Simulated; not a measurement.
# AlCl₄−: shape, modes and thermochemistry

The task is to find a stationary geometry of AlCl₄−, check the end point by its vibrations and derive ideal-gas thermochemistry, and look at its orbitals and charge.

The runs use an electronic-structure code, Gaussian basis; RKS PBE0-D4/def2-TZVPD.

Plan: relaxation at PBE0-D4/def2-TZVPD; harmonic vibrations at the same level; a single point in def2-TZVPPD for the fields.

### Step 1. Where the work starts

SMILES `[Cl][Al-]([Cl])([Cl])[Cl]`, 5 atoms, charge -1, spin multiplicity 1.

Atoms are counted from 1 here; the program's logs count them from 0.

Bond lengths: Cl1–Al2 2.113 Å, Al2–Cl3 2.113 Å, Al2–Cl4 2.113 Å, Al2–Cl5 2.113 Å. Angles: Cl1–Al2–Cl3 109.5°, Cl1–Al2–Cl4 109.4°, Cl1–Al2–Cl5 109.6°, Cl3–Al2–Cl4 109.4°, Cl3–Al2–Cl5 109.5°, Cl4–Al2–Cl5 109.5°.

As a file:

```xyz
5
charge -1, multiplicity 1
Cl   -0.9756   -0.0954    1.8718
Al    0.0009    0.0010    0.0001
Cl    1.6424   -1.3299   -0.0069
Cl   -1.3545   -0.5467   -1.5260
Cl    0.6868    1.9709   -0.3390
```

The start is a GFN2-xTB geometry.

### Step 2. Geometry optimisation, PBE0-D4/def2-TZVPD

in.yaml

```yaml
crystal:
  periodic: [false, false, false]
  atoms:
    - {symbol: Cl, position_ang: [-0.975640, -0.095360, 1.871820]}
    - {symbol: Al, position_ang: [0.000890, 0.001020, 0.000150]}
    - {symbol: Cl, position_ang: [1.642430, -1.329910, -0.006930]}
    - {symbol: Cl, position_ang: [-1.354520, -0.546680, -1.526020]}
    - {symbol: Cl, position_ang: [0.686830, 1.970930, -0.339020]}
basis:
  gaussian: {orbitals: def2-TZVPD}
total_charge: -1
hamiltonian: {xc: pbe0, dispersion: d4}
relax: {f_tol: 0.005, max_steps: 150}
```

Run with:

```bash
> dft run in.yaml --threads 2 --pin off --events-out ev --progress --plain --max-ram 32768MiB --backend cuda --devices 0, --max-vram 18GiB
```

Further steps of the session: Vibrations by finite differences; Orbitals, density and potential.

Before running them: what should the planned runs give, taken together? Wanted: point group; shift from the start; total energy; dispersion term; lowest, highest wavenumber; zero-point energy; HOMO, LUMO.

As calculated:

```
                  quantity            value
               point group               Td
                     steps                4
shift from the start (rms)          0.038 Å
              total energy   -56680.9169 eV
           dispersion term         -208 meV
lowest, highest wavenumber    109, 495 cm⁻¹
         zero-point energy      15.3 kJ/mol
       entropy at 298.15 K  347.9 J/(mol K)
                HOMO, LUMO   -4.45, 3.10 eV
```

In words: The relaxed geometry lies 0.04 Å (rms) from the start; the bond that changed most is Cl1–Al2, from 2.113 to 2.155 Å. All wavenumbers are real, so the end point is a minimum. The stiffest mode, 495 cm⁻¹, is an Al–Cl stretch, and 5 modes under 200 cm⁻¹ make the vibrational entropy uncertain. The largest Mulliken charge, +0.45 e, sits on Al2. The HOMO lies mostly on Cl3, Cl5 about 37 % each; Cl1, Cl4 about 13 % each and the LUMO on 4 Cl atoms about 24 % each.

**Sources of the measured values.**

Tetrachloroaluminate anion, $\mathrm{AlCl_4^-}$: measured distances and spectra

The structural data describe the anion intercalated in pyrolytic graphite electrodes, not the free ion. Fits to EXAFS at the Al and Cl K-edges give an Al–Cl bond length of $2.10$ Å at intermediate stages of charge, $2.09$ Å at full charge in the first cycle and $2.08$ Å at full charge in the fifth [1]. The corresponding Cl–Cl distances are $3.47$, $3.46$ and $3.44$ Å [1].

The contraction is no larger than the usual accuracy of EXAFS distances, a few hundredths of an ångström, and is weak evidence of a real change in the anion. The bonds are also somewhat short against those usual in crystalline tetrachloroaluminates. The Cl–Cl distances exceed those of a regular tetrahedron with the same bonds by about $0.04$ Å. Bending the angles at fixed bond length cannot raise their average, so the mismatch points to the accuracy of the fit. The distances are thus only a rough check on a calculation for the isolated anion, which may well give longer bonds.

In the same electrodes, XANES places the Al $1s \rightarrow 3p\,(t_2)$ peak at $1565.15$ eV and the Cl $1s \rightarrow 4p$ peak at $2825.73$ eV [1]. These absolute energies depend on the monochromator calibration, and serve better to identify transitions than to test a computed core-level energy.

Raman peaks at $127$ and $180\ \mathrm{cm^{-1}}$, from the chloride residue of a zincothermic reduction, are assigned to $\mathrm{AlCl_4^-}$ in the form of $\mathrm{ZnAl_2Cl_8}$ and $\mathrm{Al_2Cl_6}$ [2]. They lie near the free ion's bending modes, but are doubtful as its frequencies, since chlorine bridges to other metal atoms in such species.

Sources

[1] "The Behavior of the Intercalant AlCl_4 Anion during the Formation of Graphite Intercalation Compound: An X-ray Absorption Fine Structure Study" (2024, arXiv:2402.12873)
[2] "Metal‐Mediated Chlorine Transfer for Molten Salt‐Driven Thermodynamic Change on Silicon Production" (2024, doi:10.1002/advs.202412239)

From “Vibrational Spectroscopic Identification of the [AlCl2]+ Cation in Ether-Containing Liquid Electrolytes”, 2024, pmc:11597026, for a solution of AlCl4- at 298 K: vibrational band 349 cm⁻¹; vibrational band 492 cm⁻¹.

Wall times with 5 atoms in the input: PBE0-D4/def2-TZVPPD single point, 9.5 s; PBE0-D4/def2-TZVPD relaxation, 49 s; PBE0-D4/def2-TZVPD vibrational analysis, 2.5 min. They ran on 2 threads (processor not recorded). This isn't a like-for-like benchmark. The program was a development build.
